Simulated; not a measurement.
# SiNH (singlet): correlated methods under varied settings

Aim: run SiNH (singlet) at one geometry under a spread of methods and options, and see what each costs and gives.

Computed with an electronic-structure code, Gaussian basis. Level: the settings change from run to run.

11 further runs of the same task are left out: 2 that didn't finish, 9 set aside as unsound or not needed.

### 1 What is computed

The geometry is a PBE0/def2-TZVP stationary point (not a proven minimum).

3 atoms, charge 0, spin multiplicity 1.

Atoms are counted from 1 here; the program's logs count them from 0.

Bond lengths: Si1–N2 1.557 Å, Si1–H3 1.487 Å. Angles: N2–Si1–H3 180.0°.

### 2 MP2 on UHF/6-31G

File in.yaml:

```yaml
crystal:
  periodic: [false, false, false]
  atoms:
    - {symbol: Si, position_ang: [0.000000, 0.000000, 0.023261]}
    - {symbol: N, position_ang: [0.000000, 0.000000, -1.533674]}
    - {symbol: H, position_ang: [0.000000, 0.000000, 1.510413]}
basis:
  gaussian: {orbitals: 6-31G, fitting: {mean_field: def2-universal-jkfit}}
magnetization: {spin_polarized: true, initial_magnetization: 0}
correlation: {method: mp2, electrons: outside_noble_gas}
```

The run is started by

```sh
dft run in.yaml --threads 1 --pin off --events-out ev --progress --plain --max-ram 2393MiB
```

The program printed:

```text
Functional definition: HF
  name "HF"
  cite "Fock, Z. Phys. 61, 126 (1930) doi:10.1007/BF01340294"
  parent pbe
  exchange = exact_x
  correlation = 0
223 factors; integrals over basis functions are off by at most 6.9e-2 eV
mean field evaluation 1: about -9345.9043 eV, gradient 3.5e1 eV
mean field evaluation 2: about -9332.7787 eV, gradient 6.0e1 eV
mean field evaluation 4: about -9353.0444 eV, gradient 9.1e-1 eV
mean field evaluation 8: about -9353.0711 eV, gradient 2.2e-6 eV
mean field evaluation 16: about -9353.8041 eV, gradient 1.9e-6 eV
mean field evaluation 32: about -9353.7914 eV, gradient 5.0e-1 eV
mean field evaluation 64: about -9353.4007 eV, gradient 5.4e0 eV
mean field evaluation 96: about -9353.4402 eV, gradient 3.2e0 eV
mean field -9353.80410850 eV, -343.7459607511 hartree, gradient 1.9e-6 eV, S^2 1.065093; 11 other end points of the search recorded, 0 dependent functions left out
6 core orbitals not correlated: weight in the atoms' cores, before any rotation towards them, 1.000 or more for the frozen orbitals, at most 0.000 for the correlated occupied ones
reference -9353.80410850 eV, -343.7459607511 hartree; 5, 5 occupied and 13, 13 virtual orbitals, 223 factors
second order -3.56327314 eV of doubles, -0.00000000 eV of singles
Total energy: -9357.36738164 eV, -343.8769086237 hartree
```

Wall time 0.36 s (1 thread of Arm Neoverse V2, shared host).

From the report: ⟨S²⟩ of the determinant 1.065 (pure singlet: 0.00). The determinant is far from a pure spin state, so its energy mixes those of several spin states (harmless only where they are near-degenerate, as at dissociation).

### 3 CCSD(T) on RHF/6-31G*

File in.yaml:

```yaml
crystal:
  periodic: [false, false, false]
  atoms:
    - {symbol: Si, position_ang: [0.000000, 0.000000, 0.023261]}
    - {symbol: N, position_ang: [0.000000, 0.000000, -1.533674]}
    - {symbol: H, position_ang: [0.000000, 0.000000, 1.510413]}
basis:
  gaussian: {orbitals: "6-31G*"}
magnetization: {spin_polarized: false}
correlation: {method: ccsd_t, electrons: valence}
```

The command is unchanged.

The program printed:

```text
Functional definition: HF
  name "HF"
  cite "Fock, Z. Phys. 61, 126 (1930) doi:10.1007/BF01340294"
  parent pbe
  exchange = exact_x
  correlation = 0
334 factors; integrals over basis functions are off by at most 1.0e-3 eV
mean field evaluation 1: about -9347.6379 eV, gradient 5.0e1 eV
mean field evaluation 2: about -9347.6454 eV, gradient 5.0e1 eV
mean field evaluation 4: about -9354.5784 eV, gradient 4.3e0 eV
mean field evaluation 8: about -9354.7070 eV, gradient 2.4e-1 eV
mean field evaluation 16: about -9354.6707 eV, gradient 1.3e0 eV
mean field evaluation 32: about -9346.5450 eV, gradient 2.1e-1 eV
mean field -9354.70806817 eV, -343.7791806564 hartree, gradient 1.1e-6 eV, S^2 0.000000; 0 other end points of the search recorded, 0 dependent functions left out; unrestricted orbitals would lower it
6 core orbitals not correlated: weight in the atoms' cores, before any rotation towards them, 1.000 or more for the frozen orbitals, at most 0.000 for the correlated occupied ones
reference -9354.70806817 eV, -343.7791806564 hartree; 5, 5 occupied and 25, 25 virtual orbitals, 334 factors
second order -7.92602230 eV of doubles, -0.00000000 eV of singles
cycle   1  -7.10679057 eV  change    8.2e-1 eV  update   1.7e-1
cycle   2  -7.64598933 eV  change   -5.4e-1 eV  update   7.7e-2
cycle   3  -7.80487903 eV  change   -1.6e-1 eV  update   3.1e-2
cycle   4  -7.81524797 eV  change   -1.0e-2 eV  update   1.1e-2
cycle   5  -7.83328556 eV  change   -1.8e-2 eV  update   4.6e-3
cycle   6  -7.83268510 eV  change    6.0e-4 eV  update   1.2e-3
cycle   7  -7.83267336 eV  change    1.2e-5 eV  update   5.8e-4
cycle   8  -7.83332182 eV  change   -6.5e-4 eV  update   2.6e-4
cycle   9  -7.83307151 eV  change    2.5e-4 eV  update   1.4e-4
cycle  10  -7.83286957 eV  change    2.0e-4 eV  update   3.7e-5
cycle  11  -7.83288238 eV  change   -1.3e-5 eV  update   1.1e-5
cycle  12  -7.83287591 eV  change    6.5e-6 eV  update   4.3e-6
perturbative correction -0.50240609 eV, -0.0184630834 hartree
Total energy: -9363.04335017 eV, -344.0854966202 hartree
```

It took 0.3 s on 1 thread of Arm Neoverse V2, shared host.

From the report: correlation -8.3353 eV; T1 0.032; largest double amplitude 0.12.

### 4 BCCD(T) on UHF/6-31G

in.yaml: that of step 3 with these lines changed.

```diff
@@ -7,4 +7,5 @@
 basis:
-  gaussian: {orbitals: "6-31G*"}
-magnetization: {spin_polarized: false}
-correlation: {method: ccsd_t, electrons: valence}
+  gaussian: {orbitals: 6-31G, point_charges: [{charge: 1.00, position_ang: [2.508, -0.010, -0.713]}]}
+magnetization: {spin_polarized: true, initial_magnetization: 0}
+correlation: {method: bccd_t, electrons: outside_noble_gas}
+accuracy: high
```

Same command.

The program printed:

```text
Functional definition: HF
  name "HF"
  cite "Fock, Z. Phys. 61, 126 (1930) doi:10.1007/BF01340294"
  parent pbe
  exchange = exact_x
  correlation = 0
521 factors; integrals over basis functions are off by at most 3.1e-9 eV
mean field evaluation 1: about -9346.5263 eV, gradient 3.4e1 eV
mean field evaluation 2: about -9346.5848 eV, gradient 3.5e1 eV
mean field evaluation 4: about -9353.5359 eV, gradient 2.2e0 eV
mean field evaluation 8: about -9353.7082 eV, gradient 2.7e-1 eV
mean field evaluation 16: about -9353.7132 eV, gradient 3.1e-8 eV
mean field evaluation 32: about -9354.3265 eV, gradient 2.8e-8 eV
mean field evaluation 64: about -9354.3265 eV, gradient 1.6e-7 eV
mean field evaluation 96: about -9342.9464 eV, gradient 1.5e1 eV
mean field evaluation 128: about -9349.1915 eV, gradient 1.2e1 eV
mean field evaluation 160: about -9351.0398 eV, gradient 7.5e0 eV
mean field evaluation 192: about -9343.7278 eV, gradient 2.2e1 eV
mean field evaluation 224: about -9343.8089 eV, gradient 2.3e1 eV
mean field evaluation 256: about -9353.6901 eV, gradient 2.7e-1 eV
mean field evaluation 288: about -9347.8831 eV, gradient 9.9e0 eV
mean field evaluation 320: about -9351.2118 eV, gradient 1.6e0 eV
mean field evaluation 352: about -9351.8705 eV, gradient 1.8e-3 eV
mean field evaluation 384: about -9346.9047 eV, gradient 1.8e1 eV
mean field evaluation 416: about -9351.8705 eV, gradient 1.5e-2 eV
mean field evaluation 448: about -9354.3262 eV, gradient 7.5e-2 eV
mean field evaluation 480: about -9348.5294 eV, gradient 1.2e-1 eV
mean field evaluation 512: about -9350.1090 eV, gradient 1.6e0 eV
mean field evaluation 544: about -9352.4978 eV, gradient 3.3e0 eV
mean field evaluation 576: about -9347.6361 eV, gradient 6.9e-4 eV
mean field evaluation 608: about -9349.7102 eV, gradient 1.7e0 eV
mean field evaluation 640: about -9346.6748 eV, gradient 1.2e0 eV
mean field evaluation 672: about -9349.3619 eV, gradient 5.5e0 eV
mean field evaluation 704: about -9351.8705 eV, gradient 4.2e-3 eV
mean field evaluation 736: about -9346.8187 eV, gradient 2.7e-3 eV
mean field evaluation 768: about -9351.2551 eV, gradient 6.9e-2 eV
mean field evaluation 800: about -9347.3682 eV, gradient 2.9e0 eV
mean field evaluation 832: about -9348.4171 eV, gradient 4.7e0 eV
mean field evaluation 864: about -9345.2559 eV, gradient 1.8e1 eV
mean field evaluation 896: about -9353.7129 eV, gradient 2.7e-2 eV
mean field evaluation 928: about -9353.7129 eV, gradient 3.4e-2 eV
mean field evaluation 960: about -9351.8705 eV, gradient 4.7e-3 eV
mean field evaluation 992: about -9351.1288 eV, gradient 2.8e0 eV
mean field evaluation 1024: about -9354.3254 eV, gradient 1.4e-1 eV
mean field evaluation 1056: about -9351.6990 eV, gradient 5.3e-1 eV
mean field -9354.32651484 eV, -343.7651588302 hartree, gradient 2.6e-8 eV, S^2 1.023758; 13 other end points of the search recorded, 0 dependent functions left out
determinant -9354.32651484 eV, -343.7651588302 hartree, with singles and doubles -9359.49960392 eV, -343.9552663474 hartree
determinant -9351.87051587 eV, -343.6749025328 hartree, with singles and doubles -9356.03590135 eV, -343.8279776257 hartree
determinant -9351.25547444 eV, -343.6523001772 hartree, with singles and doubles -9355.41517353 eV, -343.8051662991 hartree
6 core orbitals not correlated: weight in the atoms' cores, before any rotation towards them, 1.000 or more for the frozen orbitals, at most 0.000 for the correlated occupied ones
reference -9354.32651484 eV, -343.7651588302 hartree; 5, 5 occupied and 13, 13 virtual orbitals, 521 factors
second order -3.58282003 eV of doubles, -0.00000000 eV of singles
cycle   1  -4.96313975 eV  change    2.1e-1 eV  update   1.2e-1
cycle   2  -5.22537392 eV  change   -2.6e-1 eV  update   4.4e-2
cycle   3  -5.19858703 eV  change    2.7e-2 eV  update   2.8e-2
cycle   4  -5.16256046 eV  change    3.6e-2 eV  update   2.2e-2
cycle   5  -5.15077078 eV  change    1.2e-2 eV  update   1.5e-2
cycle   6  -5.13737529 eV  change    1.3e-2 eV  update   8.0e-3
cycle   7  -5.13574485 eV  change    1.6e-3 eV  update   3.7e-3
cycle   8  -5.14151078 eV  change   -5.8e-3 eV  update   1.7e-3
cycle   9  -5.14303143 eV  change   -1.5e-3 eV  update   7.2e-4
cycle  10  -5.14343985 eV  change   -4.1e-4 eV  update   3.5e-4
cycle  11  -5.14362936 eV  change   -1.9e-4 eV  update   1.9e-4
cycle  12  -5.14341369 eV  change    2.2e-4 eV  update   1.0e-4
cycle  13  -5.14348527 eV  change   -7.2e-5 eV  update   5.1e-5
cycle  14  -5.14340685 eV  change    7.8e-5 eV  update   2.5e-5
cycle  15  -5.14339380 eV  change    1.3e-5 eV  update   1.3e-5
cycle  16  -5.14339468 eV  change   -8.8e-7 eV  update   8.6e-6
cycle  17  -5.14340097 eV  change   -6.3e-6 eV  update   5.4e-6
cycle  18  -5.14340795 eV  change   -7.0e-6 eV  update   2.0e-6
cycle  19  -5.14340932 eV  change   -1.4e-6 eV  update   9.6e-7
cycle  20  -5.14340986 eV  change   -5.4e-7 eV  update   5.8e-7
cycle  21  -5.14340964 eV  change    2.2e-7 eV  update   3.0e-7
cycle  22  -5.14340931 eV  change    3.3e-7 eV  update   1.7e-7
cycle  23  -5.14340937 eV  change   -5.5e-8 eV  update   1.2e-7
cycle  24  -5.14340721 eV  change    2.2e-6 eV  update   3.6e-7
cycle  25  -5.14340790 eV  change   -6.9e-7 eV  update   2.6e-7
cycle  26  -5.14340760 eV  change    3.0e-7 eV  update   1.3e-7
cycle  27  -5.14340762 eV  change   -2.1e-8 eV  update   8.3e-8
cycle  28  -5.14340758 eV  change    3.4e-8 eV  update   5.3e-8
cycle  29  -5.14340760 eV  change   -1.4e-8 eV  update   3.2e-8
cycle  30  -5.14340763 eV  change   -3.4e-8 eV  update   1.5e-8
cycle  31  -5.14340765 eV  change   -1.6e-8 eV  update   7.1e-9
cycle  32  -5.14340765 eV  change   -4.4e-9 eV  update   3.3e-9
cycle  33  -5.14340765 eV  change   5.7e-10 eV  update   1.4e-9
cycle  34  -5.14340765 eV  change   -1.1e-9 eV  update  7.5e-10
perturbative correction -0.36746850 eV, -0.0135042184 hartree
WARN: the results are in doubt because among natural orbitals full CI differs from the method by -0.092 eV
Total energy: -9359.83739100 eV, -343.9676797935 hartree
In doubt: among natural orbitals full CI differs from the method by -0.092 eV
```

Run time: 1.9 s. Hardware: 1 thread of Arm Neoverse V2, shared host.

From the report: ⟨S²⟩ of the determinant 1.024 (pure singlet: 0.00); correlation -5.5109 eV; largest double amplitude 0.13. The determinant is far from a pure spin state, so its energy mixes those of several spin states (harmless only where they are near-degenerate, as at dissociation). Mind the lines of doubt at the end of the log.

### 5 CCSD on RHF/x2c-TZVPPall

File in.yaml:

```yaml
crystal:
  periodic: [false, false, false]
  atoms:
    - {symbol: Si, position_ang: [0.000000, 0.000000, 0.023261]}
    - {symbol: N, position_ang: [0.000000, 0.000000, -1.533674]}
    - {symbol: H, position_ang: [0.000000, 0.000000, 1.510413]}
basis:
  gaussian: {orbitals: x2c-TZVPPall}
magnetization: {spin_polarized: false}
correlation: {method: ccsd, electrons: outside_noble_gas}
```

The command is unchanged.

The program printed:

```text
Functional definition: HF
  name "HF"
  cite "Fock, Z. Phys. 61, 126 (1930) doi:10.1007/BF01340294"
  parent pbe
  exchange = exact_x
  correlation = 0
520 factors; integrals over basis functions are off by at most 1.4e-3 eV
mean field evaluation 1: about -9365.9003 eV, gradient 5.3e1 eV
mean field evaluation 2: about -9365.9012 eV, gradient 5.3e1 eV
mean field evaluation 4: about -9373.0889 eV, gradient 5.8e0 eV
mean field evaluation 8: about -9373.2507 eV, gradient 3.0e-1 eV
mean field evaluation 16: about -9352.5077 eV, gradient 8.7e1 eV
mean field evaluation 32: about -9365.3754 eV, gradient 5.5e-3 eV
mean field evaluation 64: about -9364.6644 eV, gradient 1.8e-3 eV
mean field -9373.25241360 eV, -344.4606727812 hartree, gradient 2.9e-6 eV, S^2 0.000000; 0 other end points of the search recorded, 0 dependent functions left out; unrestricted orbitals would lower it
6 core orbitals not correlated: weight in the atoms' cores, before any rotation towards them, 1.000 or more for the frozen orbitals, at most 0.000 for the correlated occupied ones
reference -9373.25241360 eV, -344.4606727812 hartree; 5, 5 occupied and 76, 76 virtual orbitals, 520 factors
second order -9.53457225 eV of doubles, -0.00000000 eV of singles
cycle   1  -8.58435412 eV  change    9.5e-1 eV  update   1.8e-1
cycle   2  -9.17575452 eV  change   -5.9e-1 eV  update   9.0e-2
cycle   3  -9.33843939 eV  change   -1.6e-1 eV  update   3.3e-2
cycle   4  -9.34273852 eV  change   -4.3e-3 eV  update   1.2e-2
cycle   5  -9.35236153 eV  change   -9.6e-3 eV  update   4.4e-3
cycle   6  -9.35397201 eV  change   -1.6e-3 eV  update   1.5e-3
cycle   7  -9.35346491 eV  change    5.1e-4 eV  update   7.7e-4
cycle   8  -9.35408747 eV  change   -6.2e-4 eV  update   3.3e-4
cycle   9  -9.35414346 eV  change   -5.6e-5 eV  update   1.8e-4
cycle  10  -9.35386250 eV  change    2.8e-4 eV  update   5.6e-5
cycle  11  -9.35383535 eV  change    2.7e-5 eV  update   1.4e-5
cycle  12  -9.35383840 eV  change   -3.0e-6 eV  update   4.9e-6
WARN: the results are in doubt because among natural orbitals full CI differs from the method by -0.144 eV
Total energy: -9382.60625200 eV, -344.8044200020 hartree
Relativity: scalar
In doubt: among natural orbitals full CI differs from the method by -0.144 eV
```

It took 1.4 s on 1 thread of Arm Neoverse V2, shared host.

From the report: correlation -9.3538 eV; T1 0.033; largest double amplitude 0.10. The program marks this result as in doubt; its last lines say why.

### 6 BCCD(T) on RHF/6-31G

in.yaml: that of step 5 with these lines changed.

```diff
@@ -7,4 +7,5 @@
 basis:
-  gaussian: {orbitals: x2c-TZVPPall}
+  gaussian: {orbitals: 6-31G}
 magnetization: {spin_polarized: false}
-correlation: {method: ccsd, electrons: outside_noble_gas}
+correlation: {method: bccd_t, electrons: all}
+scf: {lower_state_search: off}
```

Launched as before.

The program printed:

```text
Functional definition: HF
  name "HF"
  cite "Fock, Z. Phys. 61, 126 (1930) doi:10.1007/BF01340294"
  parent pbe
  exchange = exact_x
  correlation = 0
these checks for a lower state are left out or cut short: stability, starts, cluster_reference, orbital_swaps, neighbouring_geometries, increment
305 factors; integrals over basis functions are off by at most 1.5e-4 eV
mean field evaluation 1: about -9345.9029 eV, gradient 5.0e1 eV
mean field evaluation 2: about -9345.9057 eV, gradient 5.0e1 eV
mean field evaluation 4: about -9352.9711 eV, gradient 3.2e0 eV
mean field evaluation 8: about -9353.0713 eV, gradient 1.6e-1 eV
mean field -9353.07164127 eV, -343.7190430771 hartree, gradient 2.2e-6 eV, S^2 0.000000; 0 other end points of the search recorded, 0 dependent functions left out
reference -9353.07164127 eV, -343.7190430771 hartree; 11, 11 occupied and 13, 13 virtual orbitals, 305 factors
second order -6.47396677 eV of doubles, -0.00000000 eV of singles
cycle   1  -5.26757466 eV  change     1.2e0 eV  update   1.7e-1
cycle   2  -5.79237443 eV  change   -5.2e-1 eV  update   9.8e-2
cycle   3  -5.93560785 eV  change   -1.4e-1 eV  update   3.8e-2
cycle   4  -5.99787300 eV  change   -6.2e-2 eV  update   1.8e-2
cycle   5  -6.01894192 eV  change   -2.1e-2 eV  update   6.8e-3
cycle   6  -6.03202837 eV  change   -1.3e-2 eV  update   2.8e-3
cycle   7  -6.02901320 eV  change    3.0e-3 eV  update   8.3e-4
cycle   8  -6.02952794 eV  change   -5.1e-4 eV  update   2.0e-4
cycle   9  -6.02981235 eV  change   -2.8e-4 eV  update   5.5e-5
cycle  10  -6.02976901 eV  change    4.3e-5 eV  update   2.2e-5
cycle  11  -6.02976147 eV  change    7.5e-6 eV  update   6.8e-6
perturbative correction -0.38972987 eV, -0.0143223086 hartree
Total energy: -9359.49113262 eV, -343.9549550327 hartree
Checks for a lower state left out: stability, starts, cluster_reference, orbital_swaps, neighbouring_geometries, increment
```

Run time: 0.24 s. Hardware: 1 thread of Arm Neoverse V2, shared host.

From the report: correlation -6.4195 eV; largest double amplitude 0.14.

### 7 HF/6-31G

in.yaml: that of step 6 with these lines changed.

```diff
@@ -8,4 +8,5 @@
   gaussian: {orbitals: 6-31G}
-magnetization: {spin_polarized: false}
-correlation: {method: bccd_t, electrons: all}
-scf: {lower_state_search: off}
+magnetization: {spin_polarized: true, initial_magnetization: 0}
+hamiltonian: {xc: hf}
+accuracy: high
+output: {forces: true, orbitals: {seedname: orbitals}}
```

The command is unchanged.

The program printed:

```text
Functional definition: HF
  name "HF"
  cite "Fock, Z. Phys. 61, 126 (1930) doi:10.1007/BF01340294"
  parent pbe
  exchange = exact_x
  correlation = 0
521 factors; integrals over basis functions are off by at most 3.1e-9 eV
mean field evaluation 1: about -9345.8211 eV, gradient 3.5e1 eV
mean field evaluation 2: about -9345.8761 eV, gradient 3.5e1 eV
mean field evaluation 4: about -9352.9645 eV, gradient 2.3e0 eV
mean field evaluation 8: about -9353.0714 eV, gradient 1.2e-1 eV
mean field evaluation 16: about -9353.0718 eV, gradient 2.3e-8 eV
mean field evaluation 32: about -9353.8046 eV, gradient 2.4e-8 eV
mean field evaluation 64: about -9353.7950 eV, gradient 9.4e-1 eV
mean field evaluation 96: about -9353.1137 eV, gradient 3.3e0 eV
mean field evaluation 128: about -9353.0718 eV, gradient 4.0e-6 eV
mean field -9353.80461673 eV, -343.7459794283 hartree, gradient 2.5e-8 eV, S^2 1.065011; 5 other end points of the search recorded, 0 dependent functions left out
the calculation of the forces begins
reference -9353.80461673 eV, -343.7459794283 hartree; 11, 11 occupied and 13, 13 virtual orbitals, 521 factors
Total energy: -9353.80461673 eV, -343.7459794283 hartree
Atom 0 at     0.000000     0.000000     0.023261 Å, force     0.000000    -0.000000     6.734614 eV/Å
Atom 1 at     0.000000     0.000000    -1.533674 Å, force     0.000000     0.000000    -6.271999 eV/Å
Atom 2 at     0.000000     0.000000     1.510413 Å, force    -0.000000    -0.000000    -0.462615 eV/Å
Dipole moment:    -0.000000     0.000000     0.765528 e Å
```

It took 0.51 s on 1 thread of Arm Neoverse V2, shared host.

From the report: ⟨S²⟩ of the determinant 1.065 (pure singlet: 0.00). The determinant is far from a pure spin state, so its energy mixes those of several spin states (harmless only where they are near-degenerate, as at dissociation).

### 8 CASSCF(8,6)/6-31G

in.yaml: that of step 7 with these lines changed.

```diff
@@ -8,5 +8,3 @@
   gaussian: {orbitals: 6-31G}
-magnetization: {spin_polarized: true, initial_magnetization: 0}
-hamiltonian: {xc: hf}
+correlation: {active_space: {window: {electrons: 8, orbitals: 6}}}
 accuracy: high
-output: {forces: true, orbitals: {seedname: orbitals}}
```

Launched as before.

The program printed:

```text
Functional definition: HF
  name "HF"
  cite "Fock, Z. Phys. 61, 126 (1930) doi:10.1007/BF01340294"
  parent pbe
  exchange = exact_x
  correlation = 0
521 factors; integrals over basis functions are off by at most 3.1e-9 eV
mean field evaluation 1: about -9345.9019 eV, gradient 5.0e1 eV
mean field evaluation 2: about -9345.9052 eV, gradient 5.0e1 eV
mean field evaluation 4: about -9352.9711 eV, gradient 3.2e0 eV
mean field evaluation 8: about -9353.0714 eV, gradient 1.6e-1 eV
mean field -9353.07176736 eV, -343.7190477109 hartree, gradient 2.7e-8 eV, S^2 0.000000; 0 other end points of the search recorded, 0 dependent functions left out
reference -9353.07176736 eV, -343.7190477109 hartree; 11, 11 occupied and 13, 13 virtual orbitals, 521 factors
state -9355.79380857 eV, -343.8190808801 hartree
Total energy: -9355.79380857 eV, -343.8190808801 hartree
```

It took 0.6 s on 1 thread of Arm Neoverse V2, shared host.

From the report: 225 determinants; active occupations 2.00, 1.99, 1.89, 1.89, 0.11, 0.11.

(Continued in part 2 of 2.)
